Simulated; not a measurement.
Task: Rh (fcc (Cu type), Fm-3m) is relaxed with the unnamed program at the PBE level (PAW). What lattice parameters of the conventional cell result?

Result: a = 3.830 Å.

Measured, for comparison: a (Å) 3.794 [static lattice; 0 K; as given in Daniel Mejia-Rodriguez, S. B. Trickey, Physical review. B. (2018), arXiv:1807.09216] against 3.830. The calculation is for a static lattice.

Symmetry was held in the PBE relaxation. No spin polarisation was allowed.

Potentials: the earlier of the program's two PAW sets.
